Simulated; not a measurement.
# AlSiH2 (quartet): correlated methods under varied settings at distance Si1–Al2 = 2.409 Å

Aim: run AlSiH2 (quartet) at one geometry under a spread of methods and options, and see what each costs and gives.

The runs use an electronic-structure code, Gaussian basis; the settings change from run to run.

36 further runs of the same task are left out: 14 for a known fault of the program, 14 that didn't finish, 8 set aside as unsound or not needed.

## 1. The system

The geometry derives from a PBE0/def2-TZVP stationary point (not a proven minimum). One bond is set to the value named and the two fragments are kept rigid.

4 atoms, charge 0, spin multiplicity 4.

Atoms are counted from 1 here; the program's logs count them from 0.

Bond lengths: Si1–Al2 2.409 Å, Al2–H3 1.583 Å, Al2–H4 1.583 Å. Angles: Si1–Al2–H3 117.4°, Si1–Al2–H4 117.4°, H3–Al2–H4 125.2°.

## 2. CASSCF(9,6)/cc-pVDZ

in.yaml reads:

```yaml
crystal:
  periodic: [false, false, false]
  atoms:
    - {symbol: Si, position_ang: [0.000000, 0.000000, 1.249328]}
    - {symbol: Al, position_ang: [0.000000, 0.000000, -1.159384]}
    - {symbol: H, position_ang: [0.000000, 1.405470, -1.888034]}
    - {symbol: H, position_ang: [0.000000, -1.405470, -1.888034]}
basis:
  gaussian: {orbitals: cc-pVDZ}
magnetization: {spin_polarized: false, initial_magnetization: 3}
correlation: {active_space: {window: {electrons: 9, orbitals: 6}}}
output: {forces: true}
```

On the command line:

```
dft run in.yaml --threads 1 --pin off --events-out ev --progress --plain --max-ram 2393MiB
```

Standard output:

```text
Functional definition: HF
  name "HF"
  cite "Fock, Z. Phys. 61, 126 (1930) doi:10.1007/BF01340294"
  parent pbe
  exchange = exact_x
  correlation = 0
451 factors; integrals over basis functions are off by at most 9.2e-4 eV
mean field evaluation 1: about -14473.4418 eV, gradient 8.2e0 eV
mean field evaluation 2: about -14473.4448 eV, gradient 8.2e0 eV
mean field evaluation 4: about -14474.4569 eV, gradient 1.0e0 eV
mean field evaluation 8: about -14474.5084 eV, gradient 1.7e-1 eV
mean field -14474.51065425 eV, -531.9284553680 hartree, gradient 2.4e-6 eV, S^2 3.750000; 0 other end points of the search recorded, 0 dependent functions left out
reference -14474.51065425 eV, -531.9284553680 hartree; 16, 13 occupied and 30, 33 virtual orbitals, 451 factors
state -14474.51291746 eV, -531.9285385393 hartree
the calculation of the forces begins
Total energy: -14474.51291746 eV, -531.9285385393 hartree
Atom 0 at     0.000000     0.000000     1.249328 Å, force     0.000000     0.000000     0.212765 eV/Å
Atom 1 at     0.000000     0.000000    -1.159384 Å, force    -0.000000    -0.000000    -0.155141 eV/Å
Atom 2 at     0.000000     1.405470    -1.888034 Å, force     0.000000    -0.089751    -0.028812 eV/Å
Atom 3 at     0.000000    -1.405470    -1.888034 Å, force     0.000000     0.089751    -0.028812 eV/Å
Dipole moment:     0.000000    -0.000000    -0.111597 e Å
```

It took 0.84 s on 1 thread of Intel Xeon 6975P-C, shared host.

From the report: 20 determinants; active occupations 2.00, 2.00, 2.00, 1.00, 1.00, 1.00.

## 3. HF/STO-3G

in.yaml: that of step 2 with these lines changed.

```diff
@@ -8,5 +8,5 @@
 basis:
-  gaussian: {orbitals: cc-pVDZ}
+  gaussian: {orbitals: STO-3G}
 magnetization: {spin_polarized: false, initial_magnetization: 3}
-correlation: {active_space: {window: {electrons: 9, orbitals: 6}}}
-output: {forces: true}
+hamiltonian: {xc: hf}
+output: {orbitals: {seedname: orbitals}}
```

Same command.

Standard output:

```text
Functional definition: HF
  name "HF"
  cite "Fock, Z. Phys. 61, 126 (1930) doi:10.1007/BF01340294"
  parent pbe
  exchange = exact_x
  correlation = 0
210 factors; integrals over basis functions are off by at most 4.8e-5 eV
mean field evaluation 1: about -14301.6466 eV, gradient 1.2e1 eV
mean field evaluation 2: about -14301.6502 eV, gradient 1.2e1 eV
mean field evaluation 4: about -14302.9334 eV, gradient 1.7e0 eV
mean field evaluation 8: about -14303.0376 eV, gradient 7.5e-5 eV
mean field -14303.03702901 eV, -525.6269158694 hartree, gradient 2.4e-5 eV, S^2 3.750000; 0 other end points of the search recorded, 0 dependent functions left out
reference -14303.03702901 eV, -525.6269158694 hartree; 16, 13 occupied and 4, 7 virtual orbitals, 210 factors
Total energy: -14303.03702901 eV, -525.6269158694 hartree
```

Run time: 0.09 s. Hardware: 1 thread of Intel Xeon 6975P-C, shared host.

## 4. MP2 on ROHF/def2-SVP

in.yaml: that of step 3 with these lines changed.

```diff
@@ -8,5 +8,5 @@
 basis:
-  gaussian: {orbitals: STO-3G}
+  gaussian: {orbitals: def2-SVP}
 magnetization: {spin_polarized: false, initial_magnetization: 3}
-hamiltonian: {xc: hf}
-output: {orbitals: {seedname: orbitals}}
+correlation: {method: mp2, electrons: valence}
+accuracy: high
```

The command is unchanged.

Standard output:

```text
Functional definition: HF
  name "HF"
  cite "Fock, Z. Phys. 61, 126 (1930) doi:10.1007/BF01340294"
  parent pbe
  exchange = exact_x
  correlation = 0
837 factors; integrals over basis functions are off by at most 3.7e-9 eV
mean field evaluation 1: about -14468.7520 eV, gradient 8.4e0 eV
mean field evaluation 2: about -14468.7553 eV, gradient 8.4e0 eV
mean field evaluation 4: about -14469.7581 eV, gradient 1.1e0 eV
mean field evaluation 8: about -14469.8188 eV, gradient 1.5e-1 eV
mean field -14469.82039225 eV, -531.7560914186 hartree, gradient 5.3e-8 eV, S^2 3.750000; 0 other end points of the search recorded, 0 dependent functions left out
mean field evaluation 16: about -14468.8901 eV, gradient 6.9e0 eV
10 core orbitals not correlated: weight in the atoms' cores, before any rotation towards them, 1.000 or more for the frozen orbitals, at most 0.000 for the correlated occupied ones
reference -14469.82039225 eV, -531.7560914186 hartree; 6, 3 occupied and 30, 33 virtual orbitals, 837 factors
second order -3.07154939 eV of doubles, -0.01164616 eV of singles
Total energy: -14472.90358780 eV, -531.8693967652 hartree
```

Wall time 0.42 s (1 thread of Intel Xeon 6975P-C, shared host).

## 5. BCCD on UHF/6-31G

in.yaml: that of step 4 with these lines changed.

```diff
@@ -8,5 +8,5 @@
 basis:
-  gaussian: {orbitals: def2-SVP}
-magnetization: {spin_polarized: false, initial_magnetization: 3}
-correlation: {method: mp2, electrons: valence}
+  gaussian: {orbitals: 6-31G}
+magnetization: {spin_polarized: true, initial_magnetization: 3}
+correlation: {method: bccd, electrons: outside_noble_gas}
 accuracy: high
```

Same command.

Standard output, shortened:

```text
Functional definition: HF
  name "HF"
  cite "Fock, Z. Phys. 61, 126 (1930) doi:10.1007/BF01340294"
  parent pbe
[...]
655 factors; integrals over basis functions are off by at most 3.2e-9 eV
[...]
mean field -14472.81434025 eV, -531.8661169782 hartree, gradient 1.2e-8 eV, S^2 3.752155; 1 other end points of the search recorded, 0 dependent functions left out
determinant -14472.81434025 eV, -531.8661169782 hartree, with singles and doubles -14474.83220254 eV, -531.9402720498 hartree
determinant -14469.80797524 eV, -531.7556351018 hartree, with singles and doubles -14471.98253151 eV, -531.8355485709 hartree
10 core orbitals not correlated: weight in the atoms' cores, before any rotation towards them, 1.000 or more for the frozen orbitals, at most 0.000 for the correlated occupied ones
reference -14472.81434025 eV, -531.8661169782 hartree; 6, 3 occupied and 14, 17 virtual orbitals, 655 factors
second order -1.41370122 eV of doubles, -0.00000000 eV of singles
cycle   1  -2.01652989 eV  change    1.3e-3 eV  update   6.1e-3
[...]
cycle  20  -2.01405667 eV  change   3.8e-10 eV  update  3.8e-10
Total energy: -14474.82839692 eV, -531.9401321957 hartree
```

Wall time 0.84 s (1 thread of Intel Xeon 6975P-C, shared host).

From the report: ⟨S²⟩ of the determinant 3.752 (pure quartet: 3.75); correlation -2.0141 eV; largest double amplitude 0.06.

## 6. BCCD(T) on UHF/def2-mTZVP

in.yaml: that of step 5 with these lines changed.

```diff
@@ -8,5 +8,6 @@
 basis:
-  gaussian: {orbitals: 6-31G}
+  gaussian: {orbitals: def2-mTZVP}
 magnetization: {spin_polarized: true, initial_magnetization: 3}
-correlation: {method: bccd, electrons: outside_noble_gas}
-accuracy: high
+correlation: {method: bccd_t, electrons: outside_noble_gas}
+scf: {lower_state_search: light}
+output: {forces: true}
```

The command is unchanged.

Standard output, shortened:

```text
Functional definition: HF
  name "HF"
  cite "Fock, Z. Phys. 61, 126 (1930) doi:10.1007/BF01340294"
  parent pbe
[...]
447 factors; integrals over basis functions are off by at most 8.6e-4 eV
[...]
mean field -14474.50185617 eV, -531.9281320446 hartree, gradient 3.6e-6 eV, S^2 3.752776; 1 other end points of the search recorded, 0 dependent functions left out
determinant -14474.50185617 eV, -531.9281320446 hartree, with singles and doubles -14477.65539787 eV, -532.0440225643 hartree
determinant -14471.44201877 eV, -531.8156850942 hartree, with singles and doubles -14474.78555180 eV, -531.9385576666 hartree
10 core orbitals not correlated: weight in the atoms' cores, before any rotation towards them, 1.000 or more for the frozen orbitals, at most 0.000 for the correlated occupied ones
reference -14474.50185617 eV, -531.9281320446 hartree; 6, 3 occupied and 34, 37 virtual orbitals, 447 factors
second order -2.40659317 eV of doubles, -0.00000000 eV of singles
cycle   1  -3.15272105 eV  change   -1.2e-1 eV  update   2.1e-2
[...]
cycle  12  -3.16891984 eV  change   -5.8e-7 eV  update   6.7e-7
perturbative correction -0.09865093 eV, -0.0036253548 hartree
[...]
Total energy: -14477.76942694 eV, -532.0482130556 hartree
Atom 0 at     0.000000     0.000000     1.249328 Å, force     0.000000     0.000000    -0.005133 eV/Å
Atom 1 at     0.000000     0.000000    -1.159384 Å, force     0.000000     0.000000     0.142467 eV/Å
Atom 2 at     0.000000     1.405470    -1.888034 Å, force     0.000000     0.092586    -0.068667 eV/Å
Atom 3 at     0.000000    -1.405470    -1.888034 Å, force    -0.000000    -0.092586    -0.068667 eV/Å
Dipole moment:     0.000000     0.000000    -0.150218 e Å
```

Run time: 2.6 s. Hardware: 1 thread of Intel Xeon 6975P-C, shared host.

From the report: ⟨S²⟩ of the determinant 3.753 (pure quartet: 3.75); correlation -3.2676 eV; largest double amplitude 0.06.

## 7. CCSD(T) on ROHF/cc-pVDZ

in.yaml reads:

```yaml
crystal:
  periodic: [false, false, false]
  atoms:
    - {symbol: Si, position_ang: [0.000000, 0.000000, 1.249328]}
    - {symbol: Al, position_ang: [0.000000, 0.000000, -1.159384]}
    - {symbol: H, position_ang: [0.000000, 1.405470, -1.888034]}
    - {symbol: H, position_ang: [0.000000, -1.405470, -1.888034]}
basis:
  gaussian: {orbitals: cc-pVDZ}
magnetization: {spin_polarized: false, initial_magnetization: 3}
correlation: {method: ccsd_t, electrons: outside_noble_gas}
accuracy: high
output: {forces: true}
```

The command is unchanged.

Standard output, shortened:

```text
Functional definition: HF
  name "HF"
  cite "Fock, Z. Phys. 61, 126 (1930) doi:10.1007/BF01340294"
  parent pbe
[...]
965 factors; integrals over basis functions are off by at most 3.9e-9 eV
[...]
mean field -14474.51070520 eV, -531.9284572405 hartree, gradient 3.2e-8 eV, S^2 3.750000; 1 other end points of the search recorded, 0 dependent functions left out
[...]
determinant -14474.51070520 eV, -531.9284572405 hartree, with singles and doubles -14478.60735669 eV, -532.0790064058 hartree
determinant -14471.37660200 eV, -531.8132810721 hartree, with singles and doubles -14475.68483964 eV, -531.9716058853 hartree
10 core orbitals not correlated: weight in the atoms' cores, before any rotation towards them, 1.000 or more for the frozen orbitals, at most 0.000 for the correlated occupied ones
reference -14474.51070520 eV, -531.9284572405 hartree; 6, 3 occupied and 30, 33 virtual orbitals, 965 factors
second order -3.16017698 eV of doubles, -0.01296217 eV of singles
cycle   1  -4.09680237 eV  change   -1.5e-4 eV  update   6.5e-4
[...]
cycle  18  -4.09683412 eV  change   4.2e-10 eV  update   1.0e-9
perturbative correction -0.11063738 eV, -0.0040658488 hartree
[...]
Total energy: -14478.71817671 eV, -532.0830789663 hartree
Atom 0 at     0.000000     0.000000     1.249328 Å, force    -0.000000    -0.000000     0.315299 eV/Å
Atom 1 at     0.000000     0.000000    -1.159384 Å, force     0.000000     0.000000    -0.261178 eV/Å
Atom 2 at     0.000000     1.405470    -1.888034 Å, force     0.000000     0.018285    -0.027060 eV/Å
Atom 3 at     0.000000    -1.405470    -1.888034 Å, force    -0.000000    -0.018285    -0.027060 eV/Å
Dipole moment:     0.000000    -0.000000    -0.099370 e Å
```

Run time: 4.1 s. Hardware: 1 thread of Intel Xeon 6975P-C, shared host.

From the report: correlation -4.2075 eV; T1 0.029; largest double amplitude 0.06.

## 8. CCSD/STO-3G

in.yaml: that of step 7 with these lines changed.

```diff
@@ -8,6 +8,6 @@
 basis:
-  gaussian: {orbitals: cc-pVDZ}
+  gaussian: {orbitals: STO-3G, point_charges: [{charge: -0.50, position_ang: [3.056, 0.869, -0.501]}]}
 magnetization: {spin_polarized: false, initial_magnetization: 3}
-correlation: {method: ccsd_t, electrons: outside_noble_gas}
+hamiltonian: {xc: {name: PBE}, pseudopotentials: {relativity: scalar}}
+correlation: {method: ccsd, electrons: outside_noble_gas}
 accuracy: high
-output: {forces: true}
```

Launched as before.

Standard output, shortened:

```text
Functional definition: PBE
  name "PBE"
  cite "Perdew, Burke & Ernzerhof, Phys. Rev. Lett. 77, 3865 (1996) doi:10.1103/PhysRevLett.77.3865"
  parent pbe
[...]
339 factors; integrals over basis functions are off by at most 9.4e-9 eV
[...]
mean field -14343.73940845 eV, -527.1227007249 hartree, gradient 1.2e-8 eV, S^2 3.750000; 0 other end points of the search recorded, 0 dependent functions left out
[...]
10 core orbitals not correlated: weight in the atoms' cores, before any rotation towards them, 0.999 or more for the frozen orbitals, at most 0.000 for the correlated occupied ones
reference -14324.30014023 eV, -526.4083207939 hartree; 6, 3 occupied and 4, 7 virtual orbitals, 339 factors
second order -1.24835150 eV of doubles, -0.27580105 eV of singles
cycle   1  -1.81537465 eV  change   -3.0e-1 eV  update   6.8e-2
[...]
cycle  21  -2.04714251 eV  change   9.2e-10 eV  update  5.2e-10
Total energy: -14326.34728273 eV, -526.4835518935 hartree
Relativity: scalar
```

Run time: 0.93 s. Hardware: 1 thread of Intel Xeon 6975P-C, shared host.

From the report: correlation -2.0471 eV; T1 0.048; largest double amplitude 0.07. The orbitals are Kohn-Sham ones, so correlation energy and T1 don't compare with those on Hartree-Fock orbitals.

## 9. BCCD on ROHF/cc-pVDZ

in.yaml reads:

```yaml
crystal:
  periodic: [false, false, false]
  atoms:
    - {symbol: Si, position_ang: [0.000000, 0.000000, 1.249328]}
    - {symbol: Al, position_ang: [0.000000, 0.000000, -1.159384]}
    - {symbol: H, position_ang: [0.000000, 1.405470, -1.888034]}
    - {symbol: H, position_ang: [0.000000, -1.405470, -1.888034]}
basis:
  gaussian: {orbitals: cc-pVDZ}
magnetization: {spin_polarized: false, initial_magnetization: 3}
correlation: {method: bccd, electrons: outside_noble_gas}
output: {forces: true}
```

Same command.

Standard output, shortened:

```text
Functional definition: HF
  name "HF"
  cite "Fock, Z. Phys. 61, 126 (1930) doi:10.1007/BF01340294"
  parent pbe
[...]
451 factors; integrals over basis functions are off by at most 9.2e-4 eV
[...]
mean field -14474.51065425 eV, -531.9284553680 hartree, gradient 2.4e-6 eV, S^2 3.750000; 1 other end points of the search recorded, 0 dependent functions left out
determinant -14474.51065425 eV, -531.9284553680 hartree, with singles and doubles -14478.60730883 eV, -532.0790046470 hartree
determinant -14471.37653561 eV, -531.8132786322 hartree, with singles and doubles -14475.68477396 eV, -531.9716034715 hartree
10 core orbitals not correlated: weight in the atoms' cores, before any rotation towards them, 1.000 or more for the frozen orbitals, at most 0.000 for the correlated occupied ones
reference -14474.51065425 eV, -531.9284553680 hartree; 6, 3 occupied and 30, 33 virtual orbitals, 451 factors
second order -3.16014668 eV of doubles, -0.01296225 eV of singles
cycle   1  -4.09951273 eV  change   -2.9e-3 eV  update   7.2e-3
[...]
cycle  11  -4.09633530 eV  change    1.4e-7 eV  update   5.5e-7
[...]
Total energy: -14478.60698955 eV, -532.0789929138 hartree
Atom 0 at     0.000000     0.000000     1.249328 Å, force     0.000000     0.000000     0.304162 eV/Å
Atom 1 at     0.000000     0.000000    -1.159384 Å, force     0.000000    -0.000000    -0.272108 eV/Å
Atom 2 at     0.000000     1.405470    -1.888034 Å, force    -0.000000    -0.003693    -0.016027 eV/Å
Atom 3 at     0.000000    -1.405470    -1.888034 Å, force     0.000000     0.003693    -0.016027 eV/Å
Dipole moment:    -0.000000     0.000000    -0.110864 e Å
```

It took 1.9 s on 1 thread of Intel Xeon 6975P-C, shared host.

From the report: correlation -4.0963 eV; largest double amplitude 0.06.

## 10. BCCD on ROHF/cc-pVDZ

in.yaml: that of step 9 with these lines changed.

```diff
@@ -11,2 +11,3 @@
 correlation: {method: bccd, electrons: outside_noble_gas}
+accuracy: high
 output: {forces: true}
```

Launched as before.

Standard output, shortened:

```text
Functional definition: HF
  name "HF"
  cite "Fock, Z. Phys. 61, 126 (1930) doi:10.1007/BF01340294"
  parent pbe
[...]
965 factors; integrals over basis functions are off by at most 3.9e-9 eV
[...]
mean field -14474.51070520 eV, -531.9284572405 hartree, gradient 3.2e-8 eV, S^2 3.750000; 1 other end points of the search recorded, 0 dependent functions left out
[...]
determinant -14474.51070520 eV, -531.9284572405 hartree, with singles and doubles -14478.60735669 eV, -532.0790064058 hartree
determinant -14471.37660200 eV, -531.8132810721 hartree, with singles and doubles -14475.68483964 eV, -531.9716058853 hartree
10 core orbitals not correlated: weight in the atoms' cores, before any rotation towards them, 1.000 or more for the frozen orbitals, at most 0.000 for the correlated occupied ones
reference -14474.51070520 eV, -531.9284572405 hartree; 6, 3 occupied and 30, 33 virtual orbitals, 965 factors
second order -3.16017698 eV of doubles, -0.01296217 eV of singles
cycle   1  -4.09950991 eV  change   -2.9e-3 eV  update   7.2e-3
[...]
cycle  21  -4.09633254 eV  change   2.9e-11 eV  update  7.7e-10
[...]
Total energy: -14478.60703775 eV, -532.0789946848 hartree
Atom 0 at     0.000000     0.000000     1.249328 Å, force    -0.000000    -0.000000     0.304120 eV/Å
Atom 1 at     0.000000     0.000000    -1.159384 Å, force     0.000000     0.000000    -0.272123 eV/Å
Atom 2 at     0.000000     1.405470    -1.888034 Å, force    -0.000000    -0.003738    -0.015998 eV/Å
Atom 3 at     0.000000    -1.405470    -1.888034 Å, force    -0.000000     0.003738    -0.015998 eV/Å
Dipole moment:    -0.000000    -0.000000    -0.110858 e Å
```

Run time: 5.5 s. Hardware: 1 thread of Intel Xeon 6975P-C, shared host; peak memory 0.26 GiB.

From the report: correlation -4.0963 eV; largest double amplitude 0.06.

## 11. All runs side by side

Where basis and cores are those of an earlier UCCSDT(Q)/cc-pVDZ run (-14478.7568 eV), and the state is the same kind, the miss against it is given.

```csv
level,correlated,functions,energy (eV),from UCCSDT(Q) (meV),time
"CASSCF(9,6)/cc-pVDZ",,46,-14474.5129,4243.9,0.84 s
HF/STO-3G,,20,-14303.0370,,0.09 s
MP2 on ROHF/def2-SVP,valence,46,-14472.9036,,0.42 s
BCCD on UHF/6-31G,outside noble gas,30,-14474.8284,,0.84 s
BCCD(T) on UHF/def2-mTZVP,outside noble gas,50,-14477.7694,,2.6 s
CCSD(T) on ROHF/cc-pVDZ,outside noble gas,46,-14478.7182,38.6,4.1 s
"CCSD/STO-3G (beside a point charge, on PBE orbitals, relativity set)",outside noble gas,20,-14326.3473,,0.93 s
BCCD on ROHF/cc-pVDZ,outside noble gas,46,-14478.6070,149.8,1.9 s
BCCD on ROHF/cc-pVDZ,outside noble gas,46,-14478.6070,149.8,5.5 s
```

## 12. Summary of results

| quantity | value |
| --- | --- |
| runs | 9 |
| quickest | HF/STO-3G, 0.09 s |
| slowest | BCCD on ROHF/cc-pVDZ, 5.5 s |

What this shows: Total energies in different bases, with other cores or another treatment of relativity can't be set against each other. BCCD on ROHF/cc-pVDZ took 61 times as long as HF/STO-3G; the jobs differ in more than the method. Among the correlated runs with a miss given, it spans +39 to +150 meV. Hartree-Fock, CASSCF and CASCI lack dynamic correlation by design.
